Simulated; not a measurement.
# Data sheet: Pd (DFT)

Pd:
```xyz
1
Lattice="0.0000 1.9374 1.9374 1.9374 0.0000 1.9374 1.9374 1.9374 0.0000" Properties=species:S:1:pos:R:3 pbc="T T T"
Pd     0.0000     0.0000     0.0000
```

Space group Fm-3m (No. 225), fcc (Cu type); conventional cell a = 3.875 Å, b = 3.875 Å, c = 3.875 Å, α = 90.00°, β = 90.00°, γ = 90.00°.

Method: PBEsol in a plane-wave PAW code. Structure relaxed to zero pressure with the same functional. Other levels are named where they apply.

**Cell and energy**

```
Property               Value
---------------  -----------
Volume per atom     14.54 Å³
Density          12.15 g/cm³
```

**Electronic structure**

```
Item                                                                       Result
------------------------------------  -------------------------------------------
Electronic character                                            metallic (no gap)
Density of states at the Fermi level  2.5 states/eV per atom (mean over ±0.08 eV)
```

Measured values beside these (the calculation is for a static lattice, so differences also hold thermal and zero-point effects unless the basis says static lattice):

| quantity | measured | PBEsol | basis and source |
|---|---|---|---|
| a (Å) | 3.876 | 3.875 | static lattice; 0 K; static lattice: zero-point anharmonic expansion removed; as given in Daniel Mejia-Rodriguez, S. B. Trickey, Physical review. B. (2018), arXiv:1807.09216 |

The PBEsol relaxation kept the symmetry of its start. The run is not spin-polarised. Spin–orbit coupling is left out wherever it is not named.

Potentials: the earlier of the program's two PAW sets. The files were generated under PBE; for other functionals the program regenerates the frozen cores, and for LDA and PBEsol the local potential too.
